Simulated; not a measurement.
**PH (triplet): from Hartree-Fock to the top rungs at distance P1–H2 = 4.777 Å, aug-cc-pVDZ**

Aim: climb from Hartree-Fock through coupled cluster and multireference methods for PH (triplet) at one geometry and basis, and see what each rung misses.

Program: an electronic-structure code, Gaussian basis. Level of theory: aug-cc-pVDZ, core rule «outside noble gas», up to 5 orbitals frozen. These are calculated values, not measurements.

To be run: UHF; CCSD(T) on ROHF; CCSD(T) on UHF; BCCD(T) on ROHF; CISD; CCSDT(Q) on ROHF; CCSDT(Q) on UHF; CASSCF and MRCISD+Q, 4 electrons in 4 orbitals; CASSCF and NEVPT2, 4 electrons in 4 orbitals; CASSCF and MRCISD+Q, 6 electrons in 5 orbitals; CASSCF and NEVPT4(SD), 6 electrons in 5 orbitals; CASSCF and NEVPT2, 6 electrons in 5 orbitals; Full CI.

19 further runs of the same task are left out: 1 for a known fault of the program, 16 that didn't finish, 2 set aside as unsound or not needed.

## 1. The geometry

The geometry derives from a PBE0/def2-TZVP stationary point (not a proven minimum). One bond is set to the value named and the two fragments are kept rigid.

2 atoms, charge 0, spin multiplicity 3.

Atoms are counted from 1 here; the program's logs count them from 0.

No contacts short enough for the rule that draws bonds.

As a file:

```xyz
2
charge 0, multiplicity 3
P     0.0000    0.0000    0.0000
H     0.0000    0.0000    4.7770
```

In the tables R marks a restricted open-shell determinant and U an unrestricted one; 'pair' is the active space of 4 electrons in 4 orbitals; 'valence' is the active space of 6 electrons in 5 orbitals; energies count from the table's Hartree-Fock row.

## 2. UHF

Contents of in.yaml:

```yaml
crystal:
  periodic: [false, false, false]
  atoms:
    - {symbol: P, position_ang: [0.000000, 0.000000, 0.000000]}
    - {symbol: H, position_ang: [0.000000, 0.000000, 4.777000]}
basis:
  gaussian: {orbitals: aug-cc-pVDZ}
magnetization: {spin_polarized: true, initial_magnetization: 2}
hamiltonian: {xc: hf}
output: {orbitals: {seedname: orbitals}}
```

Command:

```sh
dft run in.yaml --threads 1 --pin off --events-out ev --progress --plain --max-ram 2393MiB
```

What it wrote:

```text
Functional definition: HF
  name "HF"
  cite "Fock, Z. Phys. 61, 126 (1930) doi:10.1007/BF01340294"
  parent pbe
  exchange = exact_x
  correlation = 0
363 factors; integrals over basis functions are off by at most 6.0e-4 eV
mean field evaluation 1: about -9277.0405 eV, gradient 1.1e1 eV
mean field evaluation 2: about -9277.0405 eV, gradient 1.1e1 eV
mean field evaluation 4: about -9280.7197 eV, gradient 6.4e0 eV
mean field evaluation 8: about -9284.6916 eV, gradient 2.3e0 eV
mean field evaluation 16: about -9284.7783 eV, gradient 1.5e-5 eV
mean field evaluation 32: about -9282.3647 eV, gradient 7.8e-1 eV
mean field evaluation 64: about -9283.9380 eV, gradient 6.6e-4 eV
mean field -9284.77829796 eV, -341.2093090014 hartree, gradient 1.5e-5 eV, S^2 3.000173; 2 other end points of the search recorded, 0 dependent functions left out
reference -9284.77829796 eV, -341.2093090014 hartree; 9, 7 occupied and 27, 29 virtual orbitals, 363 factors
Total energy: -9284.77829796 eV, -341.2093090014 hartree
```

Wall time 1.1 s (1 thread of Intel Xeon at 2.50GHz, shared host).

From the report: ⟨S²⟩ of the determinant 3.000 (pure triplet: 2.00). The determinant is far from a pure spin state, so its energy mixes those of several spin states (harmless only where they are near-degenerate, as at dissociation).

## 3. CCSD(T) on ROHF

Contents of in.yaml:

```yaml
crystal:
  periodic: [false, false, false]
  atoms:
    - {symbol: P, position_ang: [0.000000, 0.000000, 0.000000]}
    - {symbol: H, position_ang: [0.000000, 0.000000, 4.777000]}
basis:
  gaussian: {orbitals: aug-cc-pVDZ}
magnetization: {spin_polarized: false, initial_magnetization: 2}
correlation: {method: ccsd_t, electrons: outside_noble_gas}
```

The command is unchanged.

What it wrote, cut to the lines that bear on the results:

```text
Functional definition: HF
  name "HF"
  cite "Fock, Z. Phys. 61, 126 (1930) doi:10.1007/BF01340294"
  parent pbe
[...]
363 factors; integrals over basis functions are off by at most 6.0e-4 eV
[...]
mean field -9282.27300904 eV, -341.1172413314 hartree, gradient 2.2e-6 eV, S^2 2.000000; 12 other end points of the search recorded, 0 dependent functions left out
[...]
determinant -9282.27300904 eV, -341.1172413314 hartree, with singles and doubles -9285.13297794 eV, -341.2223432503 hartree
determinant -9282.27219473 eV, -341.1172114062 hartree, with singles and doubles -9285.12302759 eV, -341.2219775814 hartree
determinant -9282.27186922 eV, -341.1171994438 hartree, with singles and doubles -9285.12317954 eV, -341.2219831656 hartree
determinant -9279.59588520 eV, -341.0188588453 hartree, with singles and doubles -9285.45562110 eV, -341.2342001675 hartree
[...]
determinant -9278.79226951 eV, -340.9893265133 hartree, with singles and doubles -9285.47237101 eV, -341.2348157155 hartree
determinant -9278.79226951 eV, -340.9893265133 hartree, with singles and doubles -9287.09678414 eV, -341.2945117967 hartree
unrestricted determinant -9284.77829796 eV, -341.2093090014 hartree, S^2 3.0002
5 core orbitals not correlated: weight in the atoms' cores, before any rotation towards them, 1.000 or more for the frozen orbitals, at most 0.000 for the correlated occupied ones
reference -9279.59588520 eV, -341.0188588453 hartree; 4, 2 occupied and 27, 29 virtual orbitals, 363 factors
second order -4.93001627 eV of doubles, -0.12403339 eV of singles
cycle   1  -7.49952251 eV  change    2.4e-6 eV  update   1.2e-6
cycle   2  -7.49952065 eV  change    1.9e-6 eV  update   8.2e-7
perturbative correction -0.10827573 eV, -0.0039790597 hartree
WARN: these amplitudes may be one of several solutions (largest doubles amplitude 0.10, level shift 8.95 eV)
Total energy: -9287.20368159 eV, -341.2984402056 hartree
```

Wall time 10 s (1 thread of Intel Xeon at 2.50GHz, shared host).

From the report: correlation -7.6078 eV; T1 0.433; largest double amplitude 0.10. The report flags that the cluster equations may have other roots.

## 4. CCSD(T) on UHF

in.yaml: that of step 3 with these lines changed.

```diff
@@ -7,3 +7,3 @@
   gaussian: {orbitals: aug-cc-pVDZ}
-magnetization: {spin_polarized: false, initial_magnetization: 2}
+magnetization: {spin_polarized: true, initial_magnetization: 2}
 correlation: {method: ccsd_t, electrons: outside_noble_gas}
```

Same command.

What it wrote, cut to the lines that bear on the results:

```text
Functional definition: HF
  name "HF"
  cite "Fock, Z. Phys. 61, 126 (1930) doi:10.1007/BF01340294"
  parent pbe
[...]
363 factors; integrals over basis functions are off by at most 6.0e-4 eV
[...]
mean field -9284.77829796 eV, -341.2093090014 hartree, gradient 9.3e-7 eV, S^2 3.000173; 12 other end points of the search recorded, 0 dependent functions left out
determinant -9284.77829796 eV, -341.2093090014 hartree, with singles and doubles -9287.10591703 eV, -341.2948474244 hartree
determinant -9283.93917217 eV, -341.1784716972 hartree, with singles and doubles -9286.28820837 eV, -341.2647971852 hartree
determinant -9283.93916185 eV, -341.1784713180 hartree, with singles and doubles -9286.28820163 eV, -341.2647969376 hartree
determinant -9283.93795844 eV, -341.1784270937 hartree, with singles and doubles -9286.28685028 eV, -341.2647472763 hartree
determinant -9282.38413083 eV, -341.1213249822 hartree, with singles and doubles -9285.13515070 eV, -341.2224230977 hartree
determinant -9282.38342238 eV, -341.1212989470 hartree, with singles and doubles -9285.13536236 eV, -341.2224308759 hartree
determinant -9282.38307213 eV, -341.1212860754 hartree, with singles and doubles -9285.13457475 eV, -341.2224019317 hartree
5 core orbitals not correlated: weight in the atoms' cores, before any rotation towards them, 1.000 or more for the frozen orbitals, at most 0.000 for the correlated occupied ones
reference -9284.77829796 eV, -341.2093090014 hartree; 4, 2 occupied and 27, 29 virtual orbitals, 363 factors
second order -1.82302503 eV of doubles, -0.00000000 eV of singles
cycle   1  -2.31959460 eV  change   -4.0e-2 eV  update   7.1e-3
[...]
cycle  11  -2.32028989 eV  change   -6.8e-8 eV  update   5.4e-6
perturbative correction -0.04239615 eV, -0.0015580297 hartree
Total energy: -9287.14098400 eV, -341.2961361118 hartree
```

It took 8 s on 1 thread of Intel Xeon at 2.50GHz, shared host.

From the report: ⟨S²⟩ of the determinant 3.000 (pure triplet: 2.00); correlation -2.3627 eV; T1 0.002; largest double amplitude 0.04. The determinant is far from a pure spin state, so its energy mixes those of several spin states (harmless only where they are near-degenerate, as at dissociation).

## 5. BCCD(T) on ROHF

Contents of in.yaml:

```yaml
crystal:
  periodic: [false, false, false]
  atoms:
    - {symbol: P, position_ang: [0.000000, 0.000000, 0.000000]}
    - {symbol: H, position_ang: [0.000000, 0.000000, 4.777000]}
basis:
  gaussian: {orbitals: aug-cc-pVDZ}
magnetization: {spin_polarized: false, initial_magnetization: 2}
correlation: {method: bccd_t, electrons: outside_noble_gas}
```

Same command.

What it wrote, cut to the lines that bear on the results:

```text
Functional definition: HF
  name "HF"
  cite "Fock, Z. Phys. 61, 126 (1930) doi:10.1007/BF01340294"
  parent pbe
[...]
363 factors; integrals over basis functions are off by at most 6.0e-4 eV
[...]
mean field -9282.27300904 eV, -341.1172413314 hartree, gradient 2.2e-6 eV, S^2 2.000000; 12 other end points of the search recorded, 0 dependent functions left out
[...]
determinant -9282.27300904 eV, -341.1172413314 hartree, with singles and doubles -9285.13297794 eV, -341.2223432503 hartree
determinant -9282.27219473 eV, -341.1172114062 hartree, with singles and doubles -9285.12302759 eV, -341.2219775814 hartree
determinant -9282.27186922 eV, -341.1171994438 hartree, with singles and doubles -9285.12317954 eV, -341.2219831656 hartree
determinant -9279.59588520 eV, -341.0188588453 hartree, with singles and doubles -9285.45562110 eV, -341.2342001675 hartree
[...]
determinant -9278.79226951 eV, -340.9893265133 hartree, with singles and doubles -9285.47237101 eV, -341.2348157155 hartree
determinant -9278.79226951 eV, -340.9893265133 hartree, with singles and doubles -9287.09678414 eV, -341.2945117967 hartree
unrestricted determinant -9284.77829796 eV, -341.2093090014 hartree, S^2 3.0002
5 core orbitals not correlated: weight in the atoms' cores, before any rotation towards them, 1.000 or more for the frozen orbitals, at most 0.000 for the correlated occupied ones
reference -9279.59588520 eV, -341.0188588453 hartree; 4, 2 occupied and 27, 29 virtual orbitals, 363 factors
second order -4.93001627 eV of doubles, -0.12403339 eV of singles
cycle   1  -8.06107650 eV  change   -5.6e-1 eV  update   1.1e-1
[...]
cycle  20  -7.50253360 eV  change    4.8e-6 eV  update   9.0e-7
perturbative correction -0.04243207 eV, -0.0015593497 hartree
WARN: these amplitudes may be one of several solutions (largest doubles amplitude 0.04, level shift 8.95 eV)
Total energy: -9287.14085087 eV, -341.2961312195 hartree
```

Run time: 12 s. Hardware: 1 thread of Intel Xeon at 2.50GHz, shared host.

From the report: correlation -7.5450 eV; largest double amplitude 0.04. The report flags that the cluster equations may have other roots.

## 6. CISD

in.yaml: that of step 5 with these lines changed.

```diff
@@ -8,2 +8,2 @@
 magnetization: {spin_polarized: false, initial_magnetization: 2}
-correlation: {method: bccd_t, electrons: outside_noble_gas}
+correlation: {active_space: {ras: {orbitals: [2, 2, 27], electrons: 6, max_holes: 2, max_particles: 2}, fixed_orbitals: true}}
```

Launched as before.

What it wrote, cut to the lines that bear on the results:

```text
Functional definition: HF
  name "HF"
  cite "Fock, Z. Phys. 61, 126 (1930) doi:10.1007/BF01340294"
  parent pbe
[...]
363 factors; integrals over basis functions are off by at most 6.0e-4 eV
[...]
mean field -9282.27300904 eV, -341.1172413314 hartree, gradient 2.2e-6 eV, S^2 2.000000; 12 other end points of the search recorded, 0 dependent functions left out
reference -9282.27300904 eV, -341.1172413314 hartree; 9, 7 occupied and 27, 29 virtual orbitals, 363 factors
state -9286.12658784 eV, -341.2588577403 hartree
Total energy: -9286.12658784 eV, -341.2588577403 hartree
```

Wall time 3.4 s (1 thread of Intel Xeon at 2.50GHz, shared host).

From the report: 7,592 determinants.

## 7. CCSDT(Q) on ROHF

in.yaml: that of step 6 with these lines changed.

```diff
@@ -8,2 +8,2 @@
 magnetization: {spin_polarized: false, initial_magnetization: 2}
-correlation: {active_space: {ras: {orbitals: [2, 2, 27], electrons: 6, max_holes: 2, max_particles: 2}, fixed_orbitals: true}}
+correlation: {method: ccsdt_q, electrons: outside_noble_gas}
```

Same command.

What it wrote, cut to the lines that bear on the results:

```text
Functional definition: HF
  name "HF"
  cite "Fock, Z. Phys. 61, 126 (1930) doi:10.1007/BF01340294"
  parent pbe
[...]
582 factors; integrals over basis functions are off by at most 1.3e-7 eV
[...]
mean field -9282.27300999 eV, -341.1172413663 hartree, gradient 2.2e-6 eV, S^2 2.000000; 12 other end points of the search recorded, 0 dependent functions left out
[...]
determinant -9282.27300999 eV, -341.1172413663 hartree, with singles and doubles -9285.13298223 eV, -341.2223434078 hartree
determinant -9282.27219641 eV, -341.1172114680 hartree, with singles and doubles -9285.12303333 eV, -341.2219777925 hartree
determinant -9282.27187099 eV, -341.1171995092 hartree, with singles and doubles -9285.12318373 eV, -341.2219833195 hartree
determinant -9279.59588365 eV, -341.0188587881 hartree, with singles and doubles -9285.45562933 eV, -341.2342004698 hartree
[...]
determinant -9278.79226785 eV, -340.9893264522 hartree, with singles and doubles -9285.47237534 eV, -341.2348158747 hartree
determinant -9278.79226785 eV, -340.9893264522 hartree, with singles and doubles -9287.09678281 eV, -341.2945117478 hartree
unrestricted determinant -9284.77829808 eV, -341.2093090057 hartree, S^2 3.0002
5 core orbitals not correlated: weight in the atoms' cores, before any rotation towards them, 1.000 or more for the frozen orbitals, at most 0.000 for the correlated occupied ones
reference -9279.59588365 eV, -341.0188587881 hartree; 4, 2 occupied and 27, 29 virtual orbitals, 582 factors
second order -4.93003111 eV of doubles, -0.12403346 eV of singles
cycle   1  -7.49952796 eV  change    1.7e-6 eV  update   2.4e-2
[...]
cycle  32  -7.55499482 eV  change    1.0e-7 eV  update   8.2e-8
perturbative correction -0.00876920 eV, -0.0003222620 hartree
WARN: these amplitudes may be one of several solutions (largest doubles amplitude 0.11, level shift 8.95 eV)
Total energy: -9287.15964767 eV, -341.2968219889 hartree
```

Wall time 38 s (1 thread of Intel Xeon at 2.50GHz, shared host).

From the report: correlation -7.5638 eV; T1 0.425; largest double amplitude 0.11. The report flags that the cluster equations may have other roots.

## 8. CCSDT(Q) on UHF

in.yaml: that of step 7 with these lines changed.

```diff
@@ -7,3 +7,3 @@
   gaussian: {orbitals: aug-cc-pVDZ}
-magnetization: {spin_polarized: false, initial_magnetization: 2}
+magnetization: {spin_polarized: true, initial_magnetization: 2}
 correlation: {method: ccsdt_q, electrons: outside_noble_gas}
```

Launched as before.

What it wrote, cut to the lines that bear on the results:

```text
Functional definition: HF
  name "HF"
  cite "Fock, Z. Phys. 61, 126 (1930) doi:10.1007/BF01340294"
  parent pbe
[...]
582 factors; integrals over basis functions are off by at most 1.3e-7 eV
[...]
mean field -9284.77829808 eV, -341.2093090057 hartree, gradient 9.4e-7 eV, S^2 3.000173; 12 other end points of the search recorded, 0 dependent functions left out
determinant -9284.77829808 eV, -341.2093090057 hartree, with singles and doubles -9287.10607401 eV, -341.2948531931 hartree
determinant -9283.93917340 eV, -341.1784717426 hartree, with singles and doubles -9286.28821062 eV, -341.2647972682 hartree
determinant -9283.93796065 eV, -341.1784271746 hartree, with singles and doubles -9286.28680956 eV, -341.2647457801 hartree
determinant -9282.38413185 eV, -341.1213250196 hartree, with singles and doubles -9285.13509442 eV, -341.2224210294 hartree
determinant -9282.38342414 eV, -341.1212990115 hartree, with singles and doubles -9285.13523869 eV, -341.2224263313 hartree
determinant -9282.38307403 eV, -341.1212861455 hartree, with singles and doubles -9285.13434770 eV, -341.2223935878 hartree
5 core orbitals not correlated: weight in the atoms' cores, before any rotation towards them, 1.000 or more for the frozen orbitals, at most 0.000 for the correlated occupied ones
reference -9284.77829808 eV, -341.2093090057 hartree; 4, 2 occupied and 27, 29 virtual orbitals, 582 factors
second order -1.82302856 eV of doubles, -0.00000000 eV of singles
cycle   1  -2.20831133 eV  change   -3.9e-1 eV  update   4.9e-2
[...]
cycle  32  -2.37333673 eV  change   -2.4e-8 eV  update   5.0e-7
perturbative correction -0.00274167 eV, -0.0001007547 hartree
Total energy: -9287.15437648 eV, -341.2966282764 hartree
```

Run time: 17 s. Hardware: 1 thread of Intel Xeon at 2.50GHz, shared host.

From the report: ⟨S²⟩ of the determinant 3.000 (pure triplet: 2.00); correlation -2.3761 eV; T1 0.002; largest double amplitude 0.04. The determinant is far from a pure spin state, so its energy mixes those of several spin states (harmless only where they are near-degenerate, as at dissociation).

## 9. CASSCF and MRCISD+Q, 4 electrons in 4 orbitals

Contents of in.yaml:

```yaml
crystal:
  periodic: [false, false, false]
  atoms:
    - {symbol: P, position_ang: [0.000000, 0.000000, 0.000000]}
    - {symbol: H, position_ang: [0.000000, 0.000000, 4.777000]}
basis:
  gaussian: {orbitals: aug-cc-pVDZ}
magnetization: {spin_polarized: false, initial_magnetization: 2}
correlation: {method: fic_mrcisd_q, electrons: outside_noble_gas, active_space: {window: {electrons: 4, orbitals: 4}}}
```

Launched as before.

What it wrote, cut to the lines that bear on the results:

```text
Functional definition: HF
  name "HF"
  cite "Fock, Z. Phys. 61, 126 (1930) doi:10.1007/BF01340294"
  parent pbe
[...]
363 factors; integrals over basis functions are off by at most 6.0e-4 eV
[...]
mean field -9282.27300904 eV, -341.1172413314 hartree, gradient 2.2e-6 eV, S^2 2.000000; 12 other end points of the search recorded, 0 dependent functions left out
reference -9282.27300904 eV, -341.1172413314 hartree; 9, 7 occupied and 27, 29 virtual orbitals, 363 factors
state -9284.77467477 eV, -341.2091758515 hartree
contracted CI cycle   1: correlation 0.00000000 eV, 0.0000000000 hartree, residual 9.71e0 eV
contracted CI cycle   2: correlation -2.27505931 eV, -0.0836068876 hartree, residual 9.00e-1 eV
contracted CI cycle   3: correlation -2.29331483 eV, -0.0842777654 hartree, residual 1.52e-1 eV
contracted CI cycle   4: correlation -2.29396740 eV, -0.0843017471 hartree, residual 4.18e-2 eV
contracted CI cycle   5: correlation -2.29401383 eV, -0.0843034534 hartree, residual 1.03e-2 eV
contracted CI cycle   6: correlation -2.29401605 eV, -0.0843035348 hartree, residual 3.76e-3 eV
contracted CI cycle   7: correlation -2.29401638 eV, -0.0843035468 hartree, residual 5.94e-4 eV
contracted CI cycle   8: correlation -2.29401638 eV, -0.0843035472 hartree, residual 1.44e-4 eV
state -9284.77467477 eV, -341.2091758515 hartree; corrected -9287.21117882 eV, -341.2987157238 hartree
Total energy: -9287.21117882 eV, -341.2987157238 hartree
```

It took 3.6 s on 1 thread of Intel Xeon at 2.50GHz, shared host.

From the report: 10 determinants; active occupations 1.02, 1.00, 1.00, 0.98.

## 10. CASSCF and NEVPT2, 4 electrons in 4 orbitals

in.yaml: that of step 9 with these lines changed.

```diff
@@ -8,2 +8,2 @@
 magnetization: {spin_polarized: false, initial_magnetization: 2}
-correlation: {method: fic_mrcisd_q, electrons: outside_noble_gas, active_space: {window: {electrons: 4, orbitals: 4}}}
+correlation: {method: sc_nevpt2, electrons: outside_noble_gas, active_space: {window: {electrons: 4, orbitals: 4}}}
```

Launched as before.

What it wrote, cut to the lines that bear on the results:

```text
Functional definition: HF
  name "HF"
  cite "Fock, Z. Phys. 61, 126 (1930) doi:10.1007/BF01340294"
  parent pbe
[...]
363 factors; integrals over basis functions are off by at most 6.0e-4 eV
[...]
mean field -9282.27300904 eV, -341.1172413314 hartree, gradient 2.2e-6 eV, S^2 2.000000; 12 other end points of the search recorded, 0 dependent functions left out
reference -9282.27300904 eV, -341.1172413314 hartree; 9, 7 occupied and 27, 29 virtual orbitals, 363 factors
state -9284.77467477 eV, -341.2091758515 hartree
state -9284.77467477 eV, -341.2091758515 hartree; corrected -9286.63872356 eV, -341.2776783811 hartree
Total energy: -9286.63872356 eV, -341.2776783811 hartree
```

Wall time 2.9 s (1 thread of Intel Xeon at 2.50GHz, shared host).

From the report: 10 determinants; active occupations 1.02, 1.00, 1.00, 0.98.

## 11. CASSCF and MRCISD+Q, 6 electrons in 5 orbitals

Contents of in.yaml:

```yaml
crystal:
  periodic: [false, false, false]
  atoms:
    - {symbol: P, position_ang: [0.000000, 0.000000, 0.000000]}
    - {symbol: H, position_ang: [0.000000, 0.000000, 4.777000]}
basis:
  gaussian: {orbitals: aug-cc-pVDZ}
magnetization: {spin_polarized: false, initial_magnetization: 2}
correlation: {method: fic_mrcisd_q, electrons: outside_noble_gas, active_space: {window: {electrons: 6, orbitals: 5}, shells: [{species: H, l: s, shell: 1}, {species: P, l: s, shell: 3}, {species: P, l: p, shell: 3}]}}
```

Same command.

What it wrote, cut to the lines that bear on the results:

```text
Functional definition: HF
  name "HF"
  cite "Fock, Z. Phys. 61, 126 (1930) doi:10.1007/BF01340294"
  parent pbe
[...]
582 factors; integrals over basis functions are off by at most 1.3e-7 eV
[...]
mean field -9282.27300999 eV, -341.1172413663 hartree, gradient 2.2e-6 eV, S^2 2.000000; 12 other end points of the search recorded, 0 dependent functions left out
reference -9282.27300999 eV, -341.1172413663 hartree; 9, 7 occupied and 27, 29 virtual orbitals, 582 factors
state -9284.77473814 eV, -341.2091781803 hartree
contracted CI cycle   1: correlation 0.00000000 eV, 0.0000000000 hartree, residual 9.71e0 eV
contracted CI cycle   2: correlation -2.25349383 eV, -0.0828143709 hartree, residual 1.34e0 eV
contracted CI cycle   3: correlation -2.29333881 eV, -0.0842786469 hartree, residual 1.47e-1 eV
contracted CI cycle   4: correlation -2.29397703 eV, -0.0843021008 hartree, residual 3.92e-2 eV
contracted CI cycle   5: correlation -2.29401560 eV, -0.0843035185 hartree, residual 7.58e-3 eV
contracted CI cycle   6: correlation -2.29401677 eV, -0.0843035615 hartree, residual 1.93e-3 eV
contracted CI cycle   7: correlation -2.29401686 eV, -0.0843035645 hartree, residual 3.47e-4 eV
state -9284.77473814 eV, -341.2091781803 hartree; corrected -9287.21124045 eV, -341.2987179885 hartree
Total energy: -9287.21124045 eV, -341.2987179885 hartree
Checks for a lower state left out: starts, orbital_swaps
```

Wall time 4.2 s (1 thread of Intel Xeon at 2.50GHz, shared host).

From the report: 24 determinants; active occupations 2.00, 1.02, 1.00, 1.00, 0.98.

(Part 1 of 2 ends here.)
